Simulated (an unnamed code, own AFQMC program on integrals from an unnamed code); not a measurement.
# SiNH (singlet): quantum Monte Carlo beside coupled cluster at angle N2–Si1–H3 = 180.0°, cc-pVDZ, part 2 of 2

unnamed code, Gaussian basis, and an in-house AFQMC program on its integrals; all values are calculated; cc-pVDZ, frozen cores. Earlier steps stand in the parts before.

## 10. Phaseless AFQMC, single-determinant trial on RHF

It reads the integrals that the CCSD(T) run on this determinant wrote.

Launch:

```sh
> afqmc ham --method phaseless --trial hf --walkers 200 --populations 1 --least-time 40 --time-step 0.005 --steps-per-block 20 --equilibration-blocks 112 --max-blocks 600 --target-error 0.00114 --factor-cut 1e-05 --seed 1759 --taylor-order 6
```

Output:

```text
orbitals 31  electrons 5 5  factors 228 of 363
reference energy -343.79915214 Eh
CCSD correlation -0.29755291 Eh in 12 cycles, weight of the determinant in the CISD state 0.8334
energy of the start -343.799152 Eh
 block  time / (1/Eh)  mean weight  energy / Eh
     1     0.100  1.0018  -343.859554
     2     0.200  1.0011  -343.909519
     3     0.300  1.0010  -343.941265
     4     0.400  1.0013  -343.983261
     5     0.500  1.0020  -344.000468
     6     0.600  1.0005  -344.015661
     7     0.700  1.0005  -344.038464
     8     0.800  1.0004  -344.066244
     9     0.900  1.0012  -344.070324
    10     1.000  1.0006  -344.061904
    18     1.800  0.9987  -344.091378
    35     3.500  0.9999  -344.077107
    52     5.200  1.0002  -344.072060
    69     6.900  1.0011  -344.114230
    86     8.600  1.0006  -344.094492
   103    10.300  1.0010  -344.145042
   120    12.000  1.0014  -344.102314
   137    13.700  0.9996  -344.088992
   154    15.400  1.0006  -344.119038
   171    17.100  1.0006  -344.103970
   188    18.800  0.9998  -344.088589
   205    20.500  1.0002  -344.131278
   222    22.200  0.9985  -344.138289
   239    23.900  0.9998  -344.161967
   256    25.600  1.0005  -344.084998
   273    27.300  0.9988  -344.052340
   290    29.000  0.9992  -344.111899
   307    30.700  1.0005  -344.135365
   324    32.400  0.9990  -344.086894
   341    34.100  1.0011  -344.112089
   358    35.800  1.0004  -344.044481
   375    37.500  1.0009  -344.092154
   392    39.200  0.9991  -344.111521
   409    40.900  1.0001  -344.094895
   426    42.600  0.9990  -344.105972
   443    44.300  1.0015  -344.113381
   460    46.000  1.0003  -344.121064
   477    47.700  0.9996  -344.063013
   494    49.400  0.9998  -344.183109
   511    51.100  0.9997  -344.076668
   528    52.800  1.0007  -344.138562
   545    54.500  1.0002  -344.144704
   562    56.200  1.0000  -344.077936
   579    57.900  1.0001  -344.101104
   596    59.600  0.9996  -344.146821
   613    61.300  0.9986  -344.112306
   630    63.000  0.9987  -344.162352
   647    64.700  1.0003  -344.113913
   664    66.400  1.0003  -344.108872
   681    68.100  1.0005  -344.174833
   698    69.800  1.0003  -344.112650
blocks merged  error / Eh  count
     1  0.001339  600
     2  0.001767  300
     4  0.002336  150
     8  0.002931  75
    16  0.003271  37
    32  0.003046  18
    64  0.003314  9
energy -344.116506 +/- 0.003271 Eh
```

Energy -9363.8872 ± 0.0890 eV. Caveats: constraint bias not in the error; error above the target.

## 11. UHF

File in.yaml:

```yaml
crystal:
  periodic: [false, false, false]
  atoms:
    - {symbol: Si, position_ang: [0.000000, 0.000000, 0.023261]}
    - {symbol: N, position_ang: [0.000000, 0.000000, -1.533674]}
    - {symbol: H, position_ang: [0.000000, 0.000000, 1.510413]}
basis:
  gaussian: {orbitals: cc-pVDZ}
magnetization: {spin_polarized: true, initial_magnetization: 0}
hamiltonian: {xc: hf}
output: {orbitals: {seedname: orbitals}}
```

Launch:

```sh
> dft run in.yaml --threads 1 --pin off --events-out ev --progress --plain --max-ram 1382MiB
```

Output, cut to the lines that bear on the results:

```text
Functional definition: HF
  name "HF"
  cite "Fock, Z. Phys. 61, 126 (1930) doi:10.1007/BF01340294"
  parent pbe
[...]
363 factors; integrals over basis functions are off by at most 1.3e-3 eV
[...]
mean field -9355.81683851 eV, -343.8199272150 hartree, gradient 1.1e-5 eV, S^2 0.975826; 5 other end points of the search recorded, 0 dependent functions left out
reference -9355.81683851 eV, -343.8199272150 hartree; 11, 11 occupied and 26, 26 virtual orbitals, 363 factors
Total energy: -9355.81683851 eV, -343.8199272150 hartree
```

Run time: 0.51 s. Hardware: 1 thread of AMD EPYC 9R14 (Zen 4), shared host.

From the report: ⟨S²⟩ of the determinant 0.976 (pure singlet: 0.00). The determinant is far from a pure spin state, so its energy mixes those of several spin states (harmless only where they are near-degenerate, as at dissociation).

## 12. CCSD(T) on UHF

in.yaml: that of step 11 with these lines changed.

```diff
@@ -9,3 +9,2 @@
 magnetization: {spin_polarized: true, initial_magnetization: 0}
-hamiltonian: {xc: hf}
-output: {orbitals: {seedname: orbitals}}
+correlation: {method: ccsd_t, electrons: outside_noble_gas, hamiltonian_folder: ham}
```

Same command.

Output, cut to the lines that bear on the results:

```text
Functional definition: HF
  name "HF"
  cite "Fock, Z. Phys. 61, 126 (1930) doi:10.1007/BF01340294"
  parent pbe
[...]
363 factors; integrals over basis functions are off by at most 1.3e-3 eV
[...]
mean field -9355.81683851 eV, -343.8199272150 hartree, gradient 2.7e-6 eV, S^2 0.975826; 14 other end points of the search recorded, 0 dependent functions left out
determinant -9355.81683851 eV, -343.8199272150 hartree, with singles and doubles -9363.27251011 eV, -344.0939180923 hartree
determinant -9353.32305430 eV, -343.7282823355 hartree, with singles and doubles -9359.55627411 eV, -343.9573489384 hartree
determinant -9352.75830277 eV, -343.7075280996 hartree, with singles and doubles -9359.14454288 eV, -343.9422180948 hartree
determinant -9355.25151997 eV, -343.7991521418 hartree, with singles and doubles -9363.34921714 eV, -344.0967370238 hartree
6 core orbitals not correlated: weight in the atoms' cores, before any rotation towards them, 1.000 or more for the frozen orbitals, at most 0.000 for the correlated occupied ones
reference -9355.81683851 eV, -343.8199272150 hartree; 5, 5 occupied and 26, 26 virtual orbitals, 363 factors
second order -5.88403557 eV of doubles, -0.00000000 eV of singles
cycle   1  -7.46027432 eV  change   -4.6e-3 eV  update   6.6e-3
[...]
cycle  11  -7.49289795 eV  change   -7.6e-6 eV  update   2.4e-6
perturbative correction -0.43037907 eV, -0.0158161391 hartree
WARN: the results are in doubt because among natural orbitals full CI differs from the method by -0.099 eV
Total energy: -9363.74011554 eV, -344.1111022749 hartree
In doubt: among natural orbitals full CI differs from the method by -0.099 eV
```

Wall time 3.2 s (1 thread of AMD EPYC 9R14 (Zen 4), shared host).

From the report: ⟨S²⟩ of the determinant 0.976 (pure singlet: 0.00); correlation -7.9233 eV; T1 0.117; largest double amplitude 0.13. The determinant is far from a pure spin state, so its energy mixes those of several spin states (harmless only where they are near-degenerate, as at dissociation). Mind the lines of doubt at the end of the log.

This run also writes the integrals to the folder ham.

## 13. CCSDT(Q) on UHF

in.yaml: that of step 12 with these lines changed.

```diff
@@ -9,2 +9,2 @@
 magnetization: {spin_polarized: true, initial_magnetization: 0}
-correlation: {method: ccsd_t, electrons: outside_noble_gas, hamiltonian_folder: ham}
+correlation: {method: ccsdt_q, electrons: outside_noble_gas}
```

Launched as before.

Output, cut to the lines that bear on the results:

```text
Functional definition: HF
  name "HF"
  cite "Fock, Z. Phys. 61, 126 (1930) doi:10.1007/BF01340294"
  parent pbe
[...]
664 factors; integrals over basis functions are off by at most 1.2e-7 eV
[...]
mean field -9355.81692400 eV, -343.8199303567 hartree, gradient 1.4e-6 eV, S^2 0.975824; 14 other end points of the search recorded, 0 dependent functions left out
determinant -9355.81692400 eV, -343.8199303567 hartree, with singles and doubles -9363.27258737 eV, -344.0939209316 hartree
determinant -9353.32314684 eV, -343.7282857364 hartree, with singles and doubles -9359.55636697 eV, -343.9573523510 hartree
determinant -9352.75840271 eV, -343.7075317723 hartree, with singles and doubles -9359.14463434 eV, -343.9422214561 hartree
determinant -9355.25160981 eV, -343.7991554431 hartree, with singles and doubles -9363.34929303 eV, -344.0967398127 hartree
6 core orbitals not correlated: weight in the atoms' cores, before any rotation towards them, 1.000 or more for the frozen orbitals, at most 0.000 for the correlated occupied ones
reference -9355.81692400 eV, -343.8199303567 hartree; 5, 5 occupied and 26, 26 virtual orbitals, 664 factors
second order -5.88404077 eV of doubles, -0.00000000 eV of singles
cycle   1  -6.20648639 eV  change   -3.2e-1 eV  update   1.5e-1
[...]
cycle  24  -8.06437600 eV  change   -6.4e-7 eV  update   2.0e-7
perturbative correction -0.10527781 eV, -0.0038688881 hartree
Total energy: -9363.98657781 eV, -344.1201595965 hartree
```

Run time: 10 s. Hardware: 1 thread of AMD EPYC 9R14 (Zen 4), shared host.

From the report: ⟨S²⟩ of the determinant 0.976 (pure singlet: 0.00); correlation -8.1697 eV; T1 0.133; largest double amplitude 0.17. The determinant is far from a pure spin state, so its energy mixes those of several spin states (harmless only where they are near-degenerate, as at dissociation).

## 14. Free-projection AFQMC, CISD trial on UHF

It reads the integrals that the CCSD(T) run on this determinant wrote.

Launch:

```sh
> afqmc ham --method free --trial cisd --walkers 100 --time-step 0.03 --max-blocks 80 --target-error 0.00038 --factor-cut 1e-05 --seed 5486 --times 0,0.21,0.42,0.81,1.2,1.8,2.4,3 --taylor-order 8
```

Output:

```text
orbitals 31  electrons 5 5  factors 228 of 363
reference energy -343.81992721 Eh
CCSD correlation -0.27535807 Eh in 15 cycles, weight of the determinant in the CISD state 0.6353
repeat  energy at the last time / Eh  error
    10  -344.119295  0.002587
    20  -344.118242  0.002328
    30  -344.116689  0.002066
    40  -344.117040  0.001776
    50  -344.116312  0.001552
    60  -344.115584  0.001841
    70  -344.116261  0.001737
    80  -344.116371  0.001595
time / (1/Eh)  energy / Eh  error  mean overlap
  0.00  -344.094393  0.000717  1.5701
  0.21  -344.102717  0.000609  1.5611
  0.42  -344.106983  0.000662  1.5572
  0.81  -344.110614  0.000808  1.5672
  1.20  -344.112524  0.000953  1.5790
  1.80  -344.113996  0.001143  1.5978
  2.40  -344.116237  0.001371  1.6176
  3.00  -344.116371  0.001595  1.6236
energy -344.116371 +/- 0.001595 Eh
```

Energy -9363.8835 ± 0.0434 eV. The run doesn't count as converged. Caveats: remainder of the start not in the error; start is not spin pure; error above the target; large difference.

## 15. All levels side by side

On the RHF determinant, counted from CCSDT(Q) (a yardstick, not exact):

```
                                                             level  energy (eV)  from CCSDT(Q) (kJ/mol)  statistical error (kJ/mol)
                                                                HF   -9355.2515                  +841.7                                   
                                                               MP2   -9363.4159                   +53.9                                   
                                                              CCSD   -9363.3484                   +60.4                                   
                                                           CCSD(T)   -9363.8777                    +9.4                                   
                                                          CCSDT(Q)   -9363.9747                     0.0                                   
Phaseless AFQMC, single-determinant trial, step 0.005, 200 walkers   -9363.8872                    +8.4                         8.6
```

The functionals' totals stand on their own zeros and serve differences with other points: PBE -9374.565 eV; r2SCAN -9378.544 eV; PBE0 -9374.828 eV; B3LYP -9380.580 eV; wB97M-V -9378.927 eV; B2PLYP -9375.494 eV.

## 16. Results

The summary covers parts 1 to 2.

```
                                                      quantity              value
                                  CCSD(T) on RHF from CCSDT(Q)        +9.4 kJ/mol
Phaseless AFQMC, single-determinant trial on RHF from CCSDT(Q)  +8.4 ± 8.6 kJ/mol
```

What this shows: Error bars are statistical and leave out the constraint, the time step and what remains of the start.
